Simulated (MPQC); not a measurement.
**MP2/def2-TZVPP run of O3 (ozone)**

What is the energy change on altering one bond length of O3 (ozone) at MP2/def2-TZVPP? 

Program for the calculation: MPQC 2.3.1.

6 further runs of the same task are left out: 3 that didn't finish, 3 set aside as unsound or not needed.

**Experimental background.**

Q: Where does the antisymmetric stretch lie?
A: Infrared absorption in solid neon puts ν₃ at 1039 cm⁻¹ at 6.3 K [2] and at 1040.0 cm⁻¹ at 6.5 K [3]. Ozone formed when fragments of H₂O were deposited on a substrate at 10 K absorbs at 1040 cm⁻¹ [1]. These values agree within 1 cm⁻¹, although the surroundings differ.

Q: And the symmetric stretch?
A: A weak band at 1107 cm⁻¹, seen in neon at 6.3 K after laser vaporization of amorphous Mg₂SiO₄, is assigned to ν₁; the ν₁ + ν₃ combination was not seen [2].

Q: Can these bands be compared with harmonic frequencies?
A: Not directly. They are anharmonic fundamentals, and the harmonic values lie higher, by some 50 cm⁻¹ for ν₃ and 30 cm⁻¹ for ν₁.

Q: What are the rotational constants?
A: For gaseous ¹⁷O₃, high-resolution infrared spectra give A = 3.2955, B = 0.4154 and C = 0.3682 cm⁻¹ [4]. For ¹⁶O₃ the same paper quotes 3.5000, 0.4413 and 0.3909 cm⁻¹ from earlier work [4]. Both sets belong to the (001) state, with one quantum in ν₃, and so describe neither the ground state nor the equilibrium geometry. The heavier isotope accounts for the smaller constants of ¹⁷O₃.

Q: Where is the strong ultraviolet absorption?
A: The Hartley band was found at 257 nm in ozone ice, made at 22 K by irradiating a 1:1 mixture of solid O₂ and N₂ with 1 keV electrons [5]. This is a value for a molecular solid, not for the free molecule.

Sources

[1] "Water Formation through a Quantum Tunneling Surface Reaction, OH + H2, at 10 K" (2012, arXiv:1202.1035)
[2] "Cold condensation of dust in the ISM" (2015, arXiv:1502.00388)
[3] "Separate silicate and carbonaceous solids formed from mixed atomic and molecular species diffusing in neon ice" (2020, arXiv:2002.10728)
[4] "High Resolution Infrared Spectroscopy in Support of Ozone Atmospheric Monitoring and Validation of the Potential Energy Function" (2022, doi:10.3390/molecules27030911)
[5] "Vacuum ultraviolet photoabsorption spectroscopy of space-related ices: 1 keV electron irradiation of nitrogen- and oxygen-rich ices" (2020, arXiv:2008.01783)

The runs below aren't set against these values.

### Step 1. The system as given

O3: 3 atoms, total charge 0, spin state singlet. SMILES: `O=[O+][O-]`. The shape is that of a PBE0-D4/def2-TZVP optimisation.

Bond lengths: O1–O2 1.238 Å, O2–O3 1.238 Å. Angles: O1–O2–O3 118.4°.

### Step 2. A single-point energy at MP2/def2-TZVPP

job.in

```
molecule<Molecule>: (
  symmetry = c1
  unit = angstrom
  { atoms geometry } = {
    O  [ 0.848700 -0.535900 0.409500 ]
    O  [ -0.228900 -0.317600 -0.159400 ]
    O  [ -0.619800 0.853500 -0.250100 ]
  }
)
basis<GaussianBasisSet>: (
  name = "def2-TZVPP"
  molecule = $:molecule
  basisdir = "."
  puream = yes
)
mpqc: (
  checkpoint = no
  savestate = no
  restart = no
  do_energy = yes
  do_gradient = no
  optimize = no
  mole<MBPT2>: (
    molecule = $:molecule
    basis = $:basis
    memory = 1000000000
    method = mp
    nfzc = 3
    reference<CLHF>: (
      molecule = $:molecule
      basis = $:basis
      total_charge = 0
      memory = 1000000000
      print_evals = yes
      maxiter = 120
      value_accuracy = 1e-08
      guess_wavefunction<CLHF>: (
        molecule = $:molecule
        total_charge = 0
        memory = 1000000000
        value_accuracy = 1e-3
        basis<GaussianBasisSet>: (
          name = "MINI (Huzinaga)"
          molecule = $:molecule
        )
      )
    )
  )
)
```

The basis set def2-TZVPP is read from a file made from the Basis Set Exchange's data (not shown).

On the command line:

```bash
$ mpqc -o job.out job.in
```

Log:

```text
MPQC: Massively Parallel Quantum Chemistry
[...]
      CLSCF::init: total charge = 0
[...]
      nbasis = 15
[...]
      iter     1 energy = -222.0897593461 delta = 5.81627e-01
[...]
  LUMO is    13   A =  -0.027703
  total scf energy = -224.3628083252
[...]
  MP2 correlation energy [au]:         -0.760812648241
  MP2 energy [au]:                   -225.123620973456
Value of the MolecularEnergy: -225.1236209735
[...]
        symmetry = c1
[...]
```

Wall time 31 s (1 thread of Intel Xeon Platinum 8259CL at 2.50GHz (Skylake/Cascade Lake), shared host); peak memory 0.49 GiB.

### Step 3. The distorted shape at the same level

mol.in

```
molecule<Molecule>: (
    symmetry = c1
    unit = angstrom
    { atoms geometry } = {
        O  [ 1.317788      -1.941243       0.518342 ]
        O  [ 0.240188      -1.722943      -0.050558 ]
        O  [ -0.619800       0.853500      -0.250100 ]
    }
)
basis<GaussianBasisSet>: (
    name = "def2-TZVPP"
    molecule = $:molecule
    basisdir = "."
    puream = yes
)
mpqc: (
    checkpoint = no
    savestate = no
    restart = no
    do_energy = yes
    do_gradient = no
    optimize = no
    mole<MBPT2>: (
        molecule = $:molecule
        basis = $:basis
        memory = 1000000000
        method = mp
        nfzc = 3
        reference<CLHF>: (
            molecule = $:molecule
            basis = $:basis
            total_charge = 0
            memory = 1000000000
            print_evals = yes
            maxiter = 120
            value_accuracy = 1e-08
            guess_wavefunction<CLHF>: (
                molecule = $:molecule
                total_charge = 0
                memory = 1000000000
                value_accuracy = 1e-3
                basis<GaussianBasisSet>: (
                    name = "MINI (Huzinaga)"
                    molecule = $:molecule
                )
            )
        )
    )
)
```

The basis set def2-TZVPP is read from a file made from the Basis Set Exchange's data (not shown).

On the command line:

```bash
$ mpqc mol.in > mol.out
```

Log:

```text
MPQC: Massively Parallel Quantum Chemistry
[...]
      CLSCF::init: total charge = 0
[...]
      nbasis = 15
[...]
      iter     1 energy = -220.7718616108 delta = 5.97331e-01
[...]
  LUMO is    13   A =  -0.025562
  total scf energy = -224.2772373693
[...]
  MP2 correlation energy [au]:         -0.642254454909
  MP2 energy [au]:                   -224.919491824248
Value of the MolecularEnergy: -224.9194918242
[...]
        symmetry = c1
[...]
```

Run time: 46 s. Hardware: 1 thread of Intel Xeon Platinum 8259CL at 2.50GHz (Skylake/Cascade Lake), shared host; peak memory 0.49 GiB.

### Step 4. Summary of results

Level: MP2/def2-TZVPP, 3 core orbitals frozen.

```
                                                         quantity          value
                                        first shape: total energy  -225.12362 Eh
                 first shape: HOMO energy (Hartree–Fock orbitals)      -13.36 eV
                 first shape: LUMO energy (Hartree–Fock orbitals)       -0.75 eV
               first shape: HOMO–LUMO gap (Hartree–Fock orbitals)       12.60 eV
         first shape: correlation energy (3 core orbitals frozen)     -760.8 mEh
                                    distorted shape: total energy  -224.91949 Eh
             distorted shape: HOMO energy (Hartree–Fock orbitals)      -13.31 eV
             distorted shape: LUMO energy (Hartree–Fock orbitals)       -0.70 eV
           distorted shape: HOMO–LUMO gap (Hartree–Fock orbitals)       12.62 eV
     distorted shape: correlation energy (3 core orbitals frozen)     -642.3 mEh
energy change with the O2–O3 bond stretched from 1.238 to 2.724 Å       5.555 eV
```

**Reading.** With the O2–O3 bond stretched from 1.238 to 2.724 Å the energy rises by 5.55 eV (536 kJ/mol). The first shape isn't relaxed at this level, so the change isn't measured from a minimum. A restricted reference can't describe the breaking bond well at this length.
